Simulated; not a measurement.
# How far a parabola holds: energy against volume of fcc Ag

Results of BLYP (PAW) for fcc Ag. Run with plane-wave cutoff 520 eV, 24×24×24 k mesh, Fermi–Dirac smearing 0.05 eV, no spin polarisation, scalar-relativistic PAW data made under PBE. The cell has no free parameter but its volume, all volumes share cutoff and mesh, and the runs aren't spin-polarised. Energies are free energies at the run's smearing, counted from the lowest row; static lattice.

```
V (Å³/atom)  E (meV/atom)
-----------  ------------
18.108                  ?
18.493               7.38
18.879               1.78
19.264               0.00
19.649               1.54
20.034               5.98
```

Fit E of the 5 rows that show it with a parabola. With u = V - 19.3, the rows have u = -0.8070, -0.4210, -0.0360, 0.3490, 0.7340. Least squares gives E = -0.019 + 0.0304·u + 11.2593·u². Residuals (row less fit): 0.091, -0.184, 0.006, 0.177, -0.089; standard error 0.202 (degrees of freedom: 2). The fitted curve has its minimum at V = 19.3, where E = -0.02. Its curvature is d²E/dV² = 2 × 11.2593 meV/Å⁶, so B = V0·d²E/dV² × 0.1602 = 69.6 GPa.

Problem. What does the fit predict for E at V = 18.108, and how far is the calculated value from it?

Solution. u = -1.1920, so E = -0.019 + 0.0304 × (-1.1920) + 11.2593 × (-1.1920)² = 15.943 meV/atom. The calculation gives 17.36 meV/atom, 1.417 meV/atom above the prediction (8.2 % of the range of E in the table). The row lies outside the fitted rows, so this is an extrapolation. From the scatter of the fitted rows alone, a prediction at this place has a standard error of 0.477 meV/atom, so the miss is 3.0 times that.

The residuals are curvature that a parabola lacks, not noise. A solid that stiffens under compression and softens on expansion lies above the parabola at the compressed end and under it at the expanded end, as this row does. A third-order Birch-Murnaghan fit to the whole scan has B0 = 68.9 GPa. Only scans are tabulated whose curvature falls smoothly with volume, and where the parabola meets the shown rows within 5 % of their range and misses the end by 0.1 meV or more.

Measured, for comparison: bulk modulus 110 GPa (corrected for temperature and zero-point phonon effects, sources range from 104 to 111; as tabulated in Levämäki et al. (2014), arXiv:1402.3671). Computed less measured: bulk modulus -37 % (-34 % to -38 % over the range).

Note: the cell is over a tenth larger than the published one . The phase is the same: BLYP is known to bind late transition metals such as silver too weakly, which makes the cell too large and the metal too soft.
